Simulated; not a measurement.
**BNH (quartet): correlated methods under varied settings at distance B1–H3 = 1.460 Å**

Aim: run BNH (quartet) at one geometry under a spread of methods and options, and see what each costs and gives.

The runs use an electronic-structure code, Gaussian basis; the settings change from run to run.

17 further runs of the same task are left out: 12 that didn't finish, 5 set aside as unsound or not needed.

## 1. The geometry

The geometry derives from a PBE0/def2-TZVP stationary point (not a proven minimum). One bond is set to the value named and the two fragments are kept rigid.

3 atoms, charge 0, spin multiplicity 4.

Atoms are counted from 1 here; the program's logs count them from 0.

Bond lengths: B1–N2 1.503 Å.

## 2. CISD/6-31++G**

File in.yaml:

```yaml
crystal:
  periodic: [false, false, false]
  atoms:
    - {symbol: B, position_ang: [0.000000, -0.193102, 0.766934]}
    - {symbol: N, position_ang: [0.000000, 0.079551, -0.711055]}
    - {symbol: H, position_ang: [0.000000, 0.965707, 1.655058]}
basis:
  gaussian: {orbitals: "6-31++G**"}
magnetization: {spin_polarized: false, initial_magnetization: 3}
hamiltonian: {pseudopotentials: {relativity: scalar}}
correlation: {active_space: {ras: {orbitals: [3, 3, 36], electrons: 9, max_holes: 2, max_particles: 2}, fixed_orbitals: true}}
output: {forces: true}
```

Run with:

```sh
$ dft run in.yaml --threads 1 --pin off --events-out ev --progress --plain --max-ram 2393MiB
```

Output:

```text
Functional definition: HF
  name "HF"
  cite "Fock, Z. Phys. 61, 126 (1930) doi:10.1007/BF01340294"
  parent pbe
  exchange = exact_x
  correlation = 0
398 factors; integrals over basis functions are off by at most 1.3e-3 eV
mean field evaluation 1: about -2163.6560 eV, gradient 1.1e1 eV
mean field evaluation 2: about -2163.6575 eV, gradient 1.1e1 eV
mean field evaluation 4: about -2165.4406 eV, gradient 2.7e0 eV
mean field evaluation 8: about -2165.5735 eV, gradient 2.1e-1 eV
mean field evaluation 16: about -2163.7162 eV, gradient 1.4e0 eV
mean field evaluation 32: about -2163.7394 eV, gradient 7.2e-4 eV
mean field -2165.57528640 eV, -79.5834238954 hartree, gradient 8.0e-6 eV, S^2 3.750000; 3 other end points of the search recorded, 0 dependent functions left out
reference -2165.57528640 eV, -79.5834238954 hartree; 8, 5 occupied and 36, 39 virtual orbitals, 398 factors
state -2170.55504544 eV, -79.7664266648 hartree
the calculation of the forces begins
Total energy: -2170.55504544 eV, -79.7664266648 hartree
Relativity: scalar
Atom 0 at     0.000000    -0.193102     0.766934 Å, force     0.000000     2.492126     2.079652 eV/Å
Atom 1 at     0.000000     0.079551    -0.711055 Å, force    -0.000000     0.073053    -0.026802 eV/Å
Atom 2 at     0.000000     0.965707     1.655058 Å, force    -0.000000    -2.565180    -2.052850 eV/Å
Dipole moment:    -0.000000    -0.077195     0.139095 e Å
```

Wall time 7.5 s (1 thread of Arm Neoverse V1, shared host).

From the report: 82,154 determinants.

## 3. MP2 on UHF/6-31G*

File in.yaml:

```yaml
crystal:
  periodic: [false, false, false]
  atoms:
    - {symbol: B, position_ang: [0.000000, -0.193102, 0.766934]}
    - {symbol: N, position_ang: [0.000000, 0.079551, -0.711055]}
    - {symbol: H, position_ang: [0.000000, 0.965707, 1.655058]}
basis:
  gaussian: {orbitals: "6-31G*"}
magnetization: {spin_polarized: true, initial_magnetization: 3}
correlation: {method: mp2, electrons: all}
output: {forces: true}
```

Launched as before.

Output, cut to the lines that bear on the results:

```text
Functional definition: HF
  name "HF"
  cite "Fock, Z. Phys. 61, 126 (1930) doi:10.1007/BF01340294"
  parent pbe
[...]
310 factors; integrals over basis functions are off by at most 8.7e-4 eV
[...]
mean field -2164.70377568 eV, -79.5513964673 hartree, gradient 1.9e-6 eV, S^2 3.763670; 2 other end points of the search recorded, 0 dependent functions left out
reference -2164.70377568 eV, -79.5513964673 hartree; 8, 5 occupied and 24, 27 virtual orbitals, 310 factors
second order -4.19452158 eV of doubles, -0.00000000 eV of singles
[...]
Total energy: -2168.89829727 eV, -79.7055422924 hartree
Atom 0 at     0.000000    -0.193102     0.766934 Å, force     0.000000     2.553429     1.987639 eV/Å
Atom 1 at     0.000000     0.079551    -0.711055 Å, force    -0.000000     0.043512     0.076085 eV/Å
Atom 2 at     0.000000     0.965707     1.655058 Å, force     0.000000    -2.596941    -2.063725 eV/Å
Dipole moment:    -0.000000    -0.079425     0.141845 e Å
```

Run time: 0.3 s. Hardware: 1 thread of Arm Neoverse V1, shared host.

From the report: ⟨S²⟩ of the determinant 3.764 (pure quartet: 3.75).

## 4. HF/6-31G

Edit in.yaml of step 3 so:

```diff
@@ -7,5 +7,6 @@
 basis:
-  gaussian: {orbitals: "6-31G*"}
+  gaussian: {orbitals: 6-31G}
 magnetization: {spin_polarized: true, initial_magnetization: 3}
-correlation: {method: mp2, electrons: all}
-output: {forces: true}
+hamiltonian: {xc: hf}
+accuracy: high
+output: {orbitals: {seedname: orbitals}}
```

Launched as before.

Output:

```text
Functional definition: HF
  name "HF"
  cite "Fock, Z. Phys. 61, 126 (1930) doi:10.1007/BF01340294"
  parent pbe
  exchange = exact_x
  correlation = 0
482 factors; integrals over basis functions are off by at most 3.9e-9 eV
mean field evaluation 1: about -2162.4870 eV, gradient 9.0e0 eV
mean field evaluation 2: about -2162.4892 eV, gradient 9.0e0 eV
mean field evaluation 4: about -2163.7639 eV, gradient 1.7e0 eV
mean field evaluation 8: about -2163.8939 eV, gradient 1.7e-1 eV
mean field evaluation 16: about -2163.8951 eV, gradient 2.1e-8 eV
mean field evaluation 32: about -2162.3519 eV, gradient 9.8e-1 eV
mean field -2163.89507499 eV, -79.5216772652 hartree, gradient 2.2e-8 eV, S^2 3.760663; 0 other end points of the search recorded, 0 dependent functions left out
reference -2163.89507499 eV, -79.5216772652 hartree; 8, 5 occupied and 12, 15 virtual orbitals, 482 factors
Total energy: -2163.89507499 eV, -79.5216772652 hartree
```

It took 0.18 s on 1 thread of Arm Neoverse V1, shared host.

From the report: ⟨S²⟩ of the determinant 3.761 (pure quartet: 3.75).

## 5. CASSCF(3,4)/def2-SVP

File in.yaml:

```yaml
crystal:
  periodic: [false, false, false]
  atoms:
    - {symbol: B, position_ang: [0.000000, -0.193102, 0.766934]}
    - {symbol: N, position_ang: [0.000000, 0.079551, -0.711055]}
    - {symbol: H, position_ang: [0.000000, 0.965707, 1.655058]}
basis:
  gaussian: {orbitals: def2-SVP}
magnetization: {spin_polarized: false, initial_magnetization: 3}
correlation: {active_space: {window: {electrons: 3, orbitals: 4}, states: [{multiplicity: 4, weights: [0.5, 0.5, 1, 0.5]}]}}
scf: {lower_state_search: full}
```

The command is unchanged.

Output, cut to the lines that bear on the results:

```text
Functional definition: HF
  name "HF"
  cite "Fock, Z. Phys. 61, 126 (1930) doi:10.1007/BF01340294"
  parent pbe
[...]
598 factors; integrals over basis functions are off by at most 2.1e-7 eV
[...]
mean field -2162.74110477 eV, -79.4792696418 hartree, gradient 1.7e-6 eV, S^2 3.750000; 12 other end points of the search recorded, 0 dependent functions left out
reference -2162.74110477 eV, -79.4792696418 hartree; 8, 5 occupied and 25, 28 virtual orbitals, 598 factors
state -2162.13831274 eV, -79.4571174432 hartree
state -2159.40672536 eV, -79.3567334584 hartree
state -2155.17640626 eV, -79.2012720989 hartree
state -2154.47523189 eV, -79.1755044162 hartree
Total energy: -2157.27461650 eV, -79.2783799031 hartree
```

It took 0.6 s on 1 thread of Arm Neoverse V1, shared host.

From the report: 4 determinants; active occupations (of the averaged states) 0.80, 0.80, 0.80, 0.60.

## 6. BCCD/6-31G

File in.yaml:

```yaml
crystal:
  periodic: [false, false, false]
  atoms:
    - {symbol: B, position_ang: [0.000000, -0.193102, 0.766934]}
    - {symbol: N, position_ang: [0.000000, 0.079551, -0.711055]}
    - {symbol: H, position_ang: [0.000000, 0.965707, 1.655058]}
basis:
  gaussian: {orbitals: 6-31G, fitting: {mean_field: def2-universal-jkfit}, point_charges: [{charge: 0.50, position_ang: [3.320, -0.619, 0.285]}]}
magnetization: {spin_polarized: false, initial_magnetization: 3}
hamiltonian: {xc: {name: PBE0}}
correlation: {method: bccd, electrons: valence}
```

Same command.

Output, cut to the lines that bear on the results:

```text
Functional definition: PBE0
  name "PBE0"
  cite "Adamo & Barone, J. Chem. Phys. 110, 6158 (1999) doi:10.1063/1.478522"
  cite "Perdew, Burke & Ernzerhof, Phys. Rev. Lett. 77, 3865 (1996) doi:10.1103/PhysRevLett.77.3865"
  parent pbe
[...]
170 factors; integrals over basis functions are off by at most 1.1e-1 eV
[...]
mean field -2172.38184020 eV, -79.8335601340 hartree, gradient 2.6e-6 eV, S^2 3.750000; 2 other end points of the search recorded, 0 dependent functions left out
[...]
2 core orbitals not correlated: weight in the atoms' cores, before any rotation towards them, 1.000 or more for the frozen orbitals, at most 0.000 for the correlated occupied ones
reference -2163.43217269 eV, -79.5046659194 hartree; 6, 3 occupied and 12, 15 virtual orbitals, 170 factors
second order -2.66887961 eV of doubles, -0.20965919 eV of singles
cycle   1  -3.17475605 eV  change   -3.0e-1 eV  update   6.1e-2
[...]
cycle  17  -3.39384227 eV  change   -8.0e-6 eV  update   9.3e-6
Total energy: -2166.82601496 eV, -79.6293873225 hartree
```

Run time: 0.63 s. Hardware: 1 thread of Arm Neoverse V1, shared host.

From the report: correlation -3.3938 eV; largest double amplitude 0.04.

## 7. MP2 on UHF/6-31G

File in.yaml:

```yaml
crystal:
  periodic: [false, false, false]
  atoms:
    - {symbol: B, position_ang: [0.000000, -0.193102, 0.766934]}
    - {symbol: N, position_ang: [0.000000, 0.079551, -0.711055]}
    - {symbol: H, position_ang: [0.000000, 0.965707, 1.655058]}
basis:
  gaussian: {orbitals: 6-31G, fitting: {mean_field: def2-universal-jkfit}}
magnetization: {spin_polarized: true, initial_magnetization: 3}
correlation: {method: mp2, electrons: valence}
accuracy: high
output: {forces: true}
```

The command is unchanged.

Output, cut to the lines that bear on the results:

```text
Functional definition: HF
  name "HF"
  cite "Fock, Z. Phys. 61, 126 (1930) doi:10.1007/BF01340294"
  parent pbe
[...]
170 factors; integrals over basis functions are off by at most 1.1e-1 eV
[...]
mean field -2163.89472281 eV, -79.5216643228 hartree, gradient 2.6e-8 eV, S^2 3.760659; 2 other end points of the search recorded, 0 dependent functions left out
2 core orbitals not correlated: weight in the atoms' cores, before any rotation towards them, 1.000 or more for the frozen orbitals, at most 0.000 for the correlated occupied ones
reference -2163.89472281 eV, -79.5216643228 hartree; 6, 3 occupied and 12, 15 virtual orbitals, 170 factors
second order -2.39331280 eV of doubles, -0.00000000 eV of singles
[...]
Total energy: -2166.28803561 eV, -79.6096169460 hartree
Atom 0 at     0.000000    -0.193102     0.766934 Å, force    -0.000000     2.173011     2.924121 eV/Å
Atom 1 at     0.000000     0.079551    -0.711055 Å, force    -0.000000     0.247883    -0.984110 eV/Å
Atom 2 at     0.000000     0.965707     1.655058 Å, force     0.000000    -2.420895    -1.940012 eV/Å
Dipole moment:    -0.000000    -0.111721     0.187688 e Å
```

Wall time 0.12 s (1 thread of Arm Neoverse V1, shared host).

From the report: ⟨S²⟩ of the determinant 3.761 (pure quartet: 3.75).

## 8. The runs in one table

Where basis and cores are those of an earlier FCI/6-31G run (-2167.0551 eV), and the state is the same kind, the miss against it is given.

```csv
level,correlated,functions,energy (eV),from FCI (meV),time
CISD/6-31++G** (relativity set),outside noble gas,44,-2170.5550,,7.5 s
MP2 on UHF/6-31G*,all,32,-2168.8983,,0.3 s
HF/6-31G,,20,-2163.8951,3160.0,0.18 s
"CASSCF(3,4)/def2-SVP (mean of several states)",,33,-2157.2746,,0.6 s
"BCCD/6-31G (beside a point charge, on PBE0 orbitals)",valence,20,-2166.8260,,0.63 s
MP2 on UHF/6-31G,valence,20,-2166.2880,767.0,0.12 s
```

## 9. What came out

| quantity | value |
| --- | --- |
| runs | 6 |
| quickest | MP2 on UHF/6-31G, 0.12 s |
| slowest | CISD/6-31++G** (relativity set), 7.5 s |

What this shows: Total energies in different bases, with other cores or another treatment of relativity can't be set against each other. CISD/6-31++G** (relativity set) took 63 times as long as MP2 on UHF/6-31G; the jobs differ in more than the method. Hartree-Fock, CASSCF and CASCI lack dynamic correlation by design.
